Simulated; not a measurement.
# SiCN (doublet): PBE, BLYP, r2SCAN, B97M-V, PBE0, B3LYP, wB97M-V, B2PLYP over vertical spin and charge gaps, def2-QZVPP, part 2 of 3

Gaussian basis; def2-QZVPP, all electrons in the functionals, frozen cores in the correlation of double hybrids and RPA. The steps go on from the part before.

## 15. B97M-V, charge 0, quartet

Contents of in.yaml:

```yaml
crystal:
  periodic: [false, false, false]
  atoms:
    - {symbol: N, position_ang: [0.000000, 0.000000, -1.389100]}
    - {symbol: C, position_ang: [0.000000, 0.000000, -0.226600]}
    - {symbol: Si, position_ang: [0.000000, 0.000000, 1.615700]}
basis:
  gaussian: {orbitals: "def2-QZVPP.json"}
magnetization: {spin_polarized: true, initial_magnetization: 3}
hamiltonian: {xc: {name: B97M-V}}
```

Started as:

```bash
dft run in.yaml --threads 1 --pin off --events-out ev --progress --plain --max-ram 2393MiB
```

The log of the run, cut to the lines that bear on the results:

```text
Functional definition: B97M-V
  name "B97M-V"
  cite "Mardirossian & Head-Gordon, J. Chem. Phys. 142, 074111 (2015) doi:10.1063/1.4907719"
  cite "Becke, J. Chem. Phys. 107, 8554 (1997) doi:10.1063/1.475007"
  cite "Vydrov & Van Voorhis, J. Chem. Phys. 133, 244103 (2010) doi:10.1063/1.3521275"
  # Of w^i u^j: cxij and so on, Table III.
[...]
  gx(w, u) = cx00 + cx01*u + cx02*u^2 + (cx10 + cx11*u)*w
[...]
  gos(w, u) = cos00 + cos01*u + cos03*u^3 + cos10*w + cos32*w^3*u^2
[...]
      + integral(e_c_pw_mod_opposite_spin*gos(b97_w_opposite, b97_u_opposite)) + vv10(b, c)
691 factors; their error is unknown
[...]
mean field -10398.51843883 eV, -382.1385042581 hartree, gradient 4.3e-5 eV, S^2 3.757581; 3 other end points of the search recorded, 0 dependent functions left out
reference -10398.51849296 eV, -382.1385062472 hartree; 15, 12 occupied and 169, 172 virtual orbitals, 691 factors
Total energy: -10398.51849296 eV, -382.1385062472 hartree
```

Run time: 31 s. Hardware: 1 thread of Arm Neoverse V2, shared host; peak memory 0.4 GiB.

From the report: ⟨S²⟩ of the determinant 3.758 (pure quartet: 3.75).

From charge 0, doublet: +2.359 eV.

## 16. B97M-V, charge 1, singlet

Edit in.yaml of step 15 so:

```diff
@@ -8,3 +8,4 @@
   gaussian: {orbitals: "def2-QZVPP.json"}
-magnetization: {spin_polarized: true, initial_magnetization: 3}
+total_charge: 1
+magnetization: {spin_polarized: true, initial_magnetization: 0}
 hamiltonian: {xc: {name: B97M-V}}
```

Launched as before.

The log of the run, cut to the lines that bear on the results:

```text
Functional definition: B97M-V
  name "B97M-V"
  cite "Mardirossian & Head-Gordon, J. Chem. Phys. 142, 074111 (2015) doi:10.1063/1.4907719"
  cite "Becke, J. Chem. Phys. 107, 8554 (1997) doi:10.1063/1.475007"
  cite "Vydrov & Van Voorhis, J. Chem. Phys. 133, 244103 (2010) doi:10.1063/1.3521275"
  # Of w^i u^j: cxij and so on, Table III.
[...]
  gx(w, u) = cx00 + cx01*u + cx02*u^2 + (cx10 + cx11*u)*w
[...]
  gos(w, u) = cos00 + cos01*u + cos03*u^3 + cos10*w + cos32*w^3*u^2
[...]
      + integral(e_c_pw_mod_opposite_spin*gos(b97_w_opposite, b97_u_opposite)) + vv10(b, c)
691 factors; their error is unknown
[...]
mean field -10392.46083102 eV, -381.9158912770 hartree, gradient 2.2e-5 eV, S^2 0.000000; 0 other end points of the search recorded, 0 dependent functions left out
reference -10392.46088373 eV, -381.9158932141 hartree; 13, 13 occupied and 171, 171 virtual orbitals, 691 factors
Total energy: -10392.46088373 eV, -381.9158932141 hartree
```

Run time: 13 s. Hardware: 1 thread of Arm Neoverse V2, shared host; peak memory 0.28 GiB.

From the report: ⟨S²⟩ of the determinant 0.000 (pure singlet: 0.00).

From charge 0, doublet: +8.416 eV.

## 17. B97M-V, charge 1, triplet

Edit in.yaml of step 16 so:

```diff
@@ -9,3 +9,3 @@
 total_charge: 1
-magnetization: {spin_polarized: true, initial_magnetization: 0}
+magnetization: {spin_polarized: true, initial_magnetization: 2}
 hamiltonian: {xc: {name: B97M-V}}
```

Launched as before.

The log of the run, cut to the lines that bear on the results:

```text
Functional definition: B97M-V
  name "B97M-V"
  cite "Mardirossian & Head-Gordon, J. Chem. Phys. 142, 074111 (2015) doi:10.1063/1.4907719"
  cite "Becke, J. Chem. Phys. 107, 8554 (1997) doi:10.1063/1.475007"
  cite "Vydrov & Van Voorhis, J. Chem. Phys. 133, 244103 (2010) doi:10.1063/1.3521275"
  # Of w^i u^j: cxij and so on, Table III.
[...]
  gx(w, u) = cx00 + cx01*u + cx02*u^2 + (cx10 + cx11*u)*w
[...]
  gos(w, u) = cos00 + cos01*u + cos03*u^3 + cos10*w + cos32*w^3*u^2
[...]
      + integral(e_c_pw_mod_opposite_spin*gos(b97_w_opposite, b97_u_opposite)) + vv10(b, c)
691 factors; their error is unknown
[...]
mean field -10389.58720705 eV, -381.8102875440 hartree, gradient 1.7e-5 eV, S^2 2.007475; 12 other end points of the search recorded, 0 dependent functions left out
reference -10389.58726621 eV, -381.8102897181 hartree; 14, 12 occupied and 170, 172 virtual orbitals, 691 factors
Total energy: -10389.58726621 eV, -381.8102897181 hartree
```

Run time: 94 s. Hardware: 1 thread of Arm Neoverse V2, shared host; peak memory 0.52 GiB.

From the report: ⟨S²⟩ of the determinant 2.007 (pure triplet: 2.00).

From charge 0, doublet: +11.290 eV.

## 18. PBE0, charge 0, doublet

Edit in.yaml of step 17 so:

```diff
@@ -8,4 +8,4 @@
   gaussian: {orbitals: "def2-QZVPP.json"}
-total_charge: 1
-magnetization: {spin_polarized: true, initial_magnetization: 2}
-hamiltonian: {xc: {name: B97M-V}}
+magnetization: {spin_polarized: true, initial_magnetization: 1}
+hamiltonian: {xc: {name: PBE0}}
+output: {orbitals: {seedname: orbitals}}
```

The command is unchanged.

The log of the run, cut to the lines that bear on the results:

```text
Functional definition: PBE0
  name "PBE0"
  cite "Adamo & Barone, J. Chem. Phys. 110, 6158 (1999) doi:10.1063/1.478522"
  cite "Perdew, Burke & Ernzerhof, Phys. Rev. Lett. 77, 3865 (1996) doi:10.1103/PhysRevLett.77.3865"
  parent pbe
[...]
711 factors; their error is unknown
[...]
mean field -10396.75260859 eV, -382.0736111938 hartree, gradient 3.1e-5 eV, S^2 0.761550; 1 other end points of the search recorded, 0 dependent functions left out
reference -10396.75263659 eV, -382.0736122225 hartree; 14, 13 occupied and 170, 171 virtual orbitals, 711 factors
Total energy: -10396.75263659 eV, -382.0736122225 hartree
```

Run time: 7 s. Hardware: 1 thread of Arm Neoverse V2, shared host; peak memory 0.32 GiB.

From the report: ⟨S²⟩ of the determinant 0.762 (pure doublet: 0.75).

## 19. PBE0, charge 0, quartet

Edit in.yaml of step 18 so:

```diff
@@ -8,3 +8,3 @@
   gaussian: {orbitals: "def2-QZVPP.json"}
-magnetization: {spin_polarized: true, initial_magnetization: 1}
+magnetization: {spin_polarized: true, initial_magnetization: 3}
 hamiltonian: {xc: {name: PBE0}}
```

Launched as before.

The log of the run, cut to the lines that bear on the results:

```text
Functional definition: PBE0
  name "PBE0"
  cite "Adamo & Barone, J. Chem. Phys. 110, 6158 (1999) doi:10.1063/1.478522"
  cite "Perdew, Burke & Ernzerhof, Phys. Rev. Lett. 77, 3865 (1996) doi:10.1103/PhysRevLett.77.3865"
  parent pbe
[...]
711 factors; their error is unknown
[...]
mean field -10394.53262392 eV, -381.9920282619 hartree, gradient 1.5e-5 eV, S^2 3.758800; 0 other end points of the search recorded, 0 dependent functions left out
reference -10394.53265398 eV, -381.9920293665 hartree; 15, 12 occupied and 169, 172 virtual orbitals, 711 factors
Total energy: -10394.53265398 eV, -381.9920293665 hartree
```

It took 5.5 s on 1 thread of Arm Neoverse V2, shared host; peak memory 0.32 GiB.

From the report: ⟨S²⟩ of the determinant 3.759 (pure quartet: 3.75).

From charge 0, doublet: +2.220 eV.

## 20. PBE0, charge 1, singlet

Edit in.yaml of step 19 so:

```diff
@@ -8,3 +8,4 @@
   gaussian: {orbitals: "def2-QZVPP.json"}
-magnetization: {spin_polarized: true, initial_magnetization: 3}
+total_charge: 1
+magnetization: {spin_polarized: true, initial_magnetization: 0}
 hamiltonian: {xc: {name: PBE0}}
```

The command is unchanged.

The log of the run, cut to the lines that bear on the results:

```text
Functional definition: PBE0
  name "PBE0"
  cite "Adamo & Barone, J. Chem. Phys. 110, 6158 (1999) doi:10.1063/1.478522"
  cite "Perdew, Burke & Ernzerhof, Phys. Rev. Lett. 77, 3865 (1996) doi:10.1103/PhysRevLett.77.3865"
  parent pbe
[...]
711 factors; their error is unknown
[...]
mean field -10388.17899974 eV, -381.7585368800 hartree, gradient 4.6e-5 eV, S^2 0.000000; 0 other end points of the search recorded, 0 dependent functions left out
reference -10388.17902637 eV, -381.7585378585 hartree; 13, 13 occupied and 171, 171 virtual orbitals, 711 factors
Total energy: -10388.17902637 eV, -381.7585378585 hartree
```

It took 5.5 s on 1 thread of Arm Neoverse V2, shared host; peak memory 0.32 GiB.

From the report: ⟨S²⟩ of the determinant 0.000 (pure singlet: 0.00).

From charge 0, doublet: +8.574 eV.

## 21. PBE0, charge 1, triplet

Edit in.yaml of step 20 so:

```diff
@@ -9,3 +9,3 @@
 total_charge: 1
-magnetization: {spin_polarized: true, initial_magnetization: 0}
+magnetization: {spin_polarized: true, initial_magnetization: 2}
 hamiltonian: {xc: {name: PBE0}}
```

Launched as before.

The log of the run, cut to the lines that bear on the results:

```text
Functional definition: PBE0
  name "PBE0"
  cite "Adamo & Barone, J. Chem. Phys. 110, 6158 (1999) doi:10.1063/1.478522"
  cite "Perdew, Burke & Ernzerhof, Phys. Rev. Lett. 77, 3865 (1996) doi:10.1103/PhysRevLett.77.3865"
  parent pbe
[...]
711 factors; their error is unknown
[...]
mean field -10385.39228764 eV, -381.6561270992 hartree, gradient 3.2e-5 eV, S^2 2.008387; 4 other end points of the search recorded, 0 dependent functions left out
reference -10385.39231831 eV, -381.6561282262 hartree; 14, 12 occupied and 170, 172 virtual orbitals, 711 factors
Total energy: -10385.39231831 eV, -381.6561282262 hartree
```

Wall time 9.5 s (1 thread of Arm Neoverse V2, shared host); peak memory 0.32 GiB.

From the report: ⟨S²⟩ of the determinant 2.008 (pure triplet: 2.00).

From charge 0, doublet: +11.360 eV.

## 22. B3LYP, charge 0, doublet

Contents of in.yaml:

```yaml
crystal:
  periodic: [false, false, false]
  atoms:
    - {symbol: N, position_ang: [0.000000, 0.000000, -1.389100]}
    - {symbol: C, position_ang: [0.000000, 0.000000, -0.226600]}
    - {symbol: Si, position_ang: [0.000000, 0.000000, 1.615700]}
basis:
  gaussian: {orbitals: "def2-QZVPP.json"}
magnetization: {spin_polarized: true, initial_magnetization: 1}
hamiltonian: {xc: {name: B3LYP}}
```

Launched as before.

The log of the run, cut to the lines that bear on the results:

```text
Functional definition: B3LYP
  name "B3LYP"
  cite "Stephens, Devlin, Chabalowski & Frisch, J. Phys. Chem. 98, 11623 (1994) doi:10.1021/j100096a001"
  cite "Becke, Phys. Rev. A 38, 3098 (1988) doi:10.1103/PhysRevA.38.3098"
  cite "Lee, Yang & Parr, Phys. Rev. B 37, 785 (1988) doi:10.1103/PhysRevB.37.785"
  cite "Vosko, Wilk & Nusair, Can. J. Phys. 58, 1200 (1980) doi:10.1139/p80-159"
[...]
706 factors; their error is unknown
[...]
mean field -10403.79484642 eV, -382.3324086604 hartree, gradient 5.4e-5 eV, S^2 0.758321; 1 other end points of the search recorded, 0 dependent functions left out
reference -10403.79505197 eV, -382.3324162144 hartree; 14, 13 occupied and 170, 171 virtual orbitals, 706 factors
Total energy: -10403.79505197 eV, -382.3324162144 hartree
```

Run time: 9 s. Hardware: 1 thread of Arm Neoverse V2, shared host; peak memory 0.33 GiB.

From the report: ⟨S²⟩ of the determinant 0.758 (pure doublet: 0.75).

## 23. B3LYP, charge 0, quartet

Edit in.yaml of step 22 so:

```diff
@@ -8,3 +8,3 @@
   gaussian: {orbitals: "def2-QZVPP.json"}
-magnetization: {spin_polarized: true, initial_magnetization: 1}
+magnetization: {spin_polarized: true, initial_magnetization: 3}
 hamiltonian: {xc: {name: B3LYP}}
```

The command is unchanged.

The log of the run, cut to the lines that bear on the results:

```text
Functional definition: B3LYP
  name "B3LYP"
  cite "Stephens, Devlin, Chabalowski & Frisch, J. Phys. Chem. 98, 11623 (1994) doi:10.1021/j100096a001"
  cite "Becke, Phys. Rev. A 38, 3098 (1988) doi:10.1103/PhysRevA.38.3098"
  cite "Lee, Yang & Parr, Phys. Rev. B 37, 785 (1988) doi:10.1103/PhysRevB.37.785"
  cite "Vosko, Wilk & Nusair, Can. J. Phys. 58, 1200 (1980) doi:10.1139/p80-159"
[...]
706 factors; their error is unknown
[...]
mean field -10401.24938553 eV, -382.2388646983 hartree, gradient 6.1e-6 eV, S^2 3.757404; 0 other end points of the search recorded, 0 dependent functions left out
reference -10401.24959357 eV, -382.2388723436 hartree; 15, 12 occupied and 169, 172 virtual orbitals, 706 factors
Total energy: -10401.24959357 eV, -382.2388723436 hartree
```

Run time: 6.5 s. Hardware: 1 thread of Arm Neoverse V2, shared host; peak memory 0.32 GiB.

From the report: ⟨S²⟩ of the determinant 3.757 (pure quartet: 3.75).

From charge 0, doublet: +2.545 eV.

## 24. B3LYP, charge 1, singlet

Edit in.yaml of step 23 so:

```diff
@@ -8,3 +8,4 @@
   gaussian: {orbitals: "def2-QZVPP.json"}
-magnetization: {spin_polarized: true, initial_magnetization: 3}
+total_charge: 1
+magnetization: {spin_polarized: true, initial_magnetization: 0}
 hamiltonian: {xc: {name: B3LYP}}
```

The command is unchanged.

The log of the run, cut to the lines that bear on the results:

```text
Functional definition: B3LYP
  name "B3LYP"
  cite "Stephens, Devlin, Chabalowski & Frisch, J. Phys. Chem. 98, 11623 (1994) doi:10.1021/j100096a001"
  cite "Becke, Phys. Rev. A 38, 3098 (1988) doi:10.1103/PhysRevA.38.3098"
  cite "Lee, Yang & Parr, Phys. Rev. B 37, 785 (1988) doi:10.1103/PhysRevB.37.785"
  cite "Vosko, Wilk & Nusair, Can. J. Phys. 58, 1200 (1980) doi:10.1139/p80-159"
[...]
706 factors; their error is unknown
[...]
mean field -10395.30677887 eV, -382.0204779314 hartree, gradient 5.6e-5 eV, S^2 0.000000; 0 other end points of the search recorded, 0 dependent functions left out
reference -10395.30698567 eV, -382.0204855314 hartree; 13, 13 occupied and 171, 171 virtual orbitals, 706 factors
Total energy: -10395.30698567 eV, -382.0204855314 hartree
```

It took 6.5 s on 1 thread of Arm Neoverse V2, shared host; peak memory 0.32 GiB.

From the report: ⟨S²⟩ of the determinant 0.000 (pure singlet: 0.00).

From charge 0, doublet: +8.488 eV.

## 25. B3LYP, charge 1, triplet

Edit in.yaml of step 24 so:

```diff
@@ -9,3 +9,3 @@
 total_charge: 1
-magnetization: {spin_polarized: true, initial_magnetization: 0}
+magnetization: {spin_polarized: true, initial_magnetization: 2}
 hamiltonian: {xc: {name: B3LYP}}
```

The command is unchanged.

The log of the run, cut to the lines that bear on the results:

```text
Functional definition: B3LYP
  name "B3LYP"
  cite "Stephens, Devlin, Chabalowski & Frisch, J. Phys. Chem. 98, 11623 (1994) doi:10.1021/j100096a001"
  cite "Becke, Phys. Rev. A 38, 3098 (1988) doi:10.1103/PhysRevA.38.3098"
  cite "Lee, Yang & Parr, Phys. Rev. B 37, 785 (1988) doi:10.1103/PhysRevB.37.785"
  cite "Vosko, Wilk & Nusair, Can. J. Phys. 58, 1200 (1980) doi:10.1139/p80-159"
[...]
706 factors; their error is unknown
[...]
mean field -10392.32276727 eV, -381.9108175278 hartree, gradient 2.0e-5 eV, S^2 2.007302; 4 other end points of the search recorded, 0 dependent functions left out
reference -10392.32297523 eV, -381.9108251702 hartree; 14, 12 occupied and 170, 172 virtual orbitals, 706 factors
Total energy: -10392.32297523 eV, -381.9108251702 hartree
```

Run time: 13 s. Hardware: 1 thread of Arm Neoverse V2, shared host; peak memory 0.33 GiB.

From the report: ⟨S²⟩ of the determinant 2.007 (pure triplet: 2.00).

From charge 0, doublet: +11.472 eV.

## 26. wB97M-V, charge 0, doublet

Edit in.yaml of step 25 so:

```diff
@@ -8,4 +8,4 @@
   gaussian: {orbitals: "def2-QZVPP.json"}
-total_charge: 1
-magnetization: {spin_polarized: true, initial_magnetization: 2}
-hamiltonian: {xc: {name: B3LYP}}
+magnetization: {spin_polarized: true, initial_magnetization: 1}
+hamiltonian: {xc: {name: wB97M-V}}
+output: {orbitals: {seedname: orbitals}}
```

Same command.

The log of the run, cut to the lines that bear on the results:

```text
Functional definition: wB97M-V
  name "wB97M-V"
  cite "Mardirossian & Head-Gordon, J. Chem. Phys. 144, 214110 (2016) doi:10.1063/1.4952647"
  cite "Becke, J. Chem. Phys. 107, 8554 (1997) doi:10.1063/1.475007"
  cite "Vydrov & Van Voorhis, J. Chem. Phys. 133, 244103 (2010) doi:10.1063/1.3521275"
  # Of w^i u^j: cxij and so on, Table III.
[...]
  gx(w, u) = 1 - cx + cx01*u + cx10*w
[...]
      + integral(e_c_pw_mod_opposite_spin*gos(b97_w_opposite, b97_u_opposite)) + vv10(b, c)
691 factors; their error is unknown
144 factors; integrals over basis functions are off by at most 9.7e-5 eV
[...]
mean field -10402.06421116 eV, -382.2688089878 hartree, gradient 3.6e-5 eV, S^2 0.755890; 0 other end points of the search recorded, 0 dependent functions left out
reference -10402.06425005 eV, -382.2688104168 hartree; 14, 13 occupied and 170, 171 virtual orbitals, 691 factors
Total energy: -10402.06425005 eV, -382.2688104168 hartree
```

It took 19 s on 1 thread of Arm Neoverse V2, shared host; peak memory 0.44 GiB.

From the report: ⟨S²⟩ of the determinant 0.756 (pure doublet: 0.75).

(Continued in part 3 of 3.)
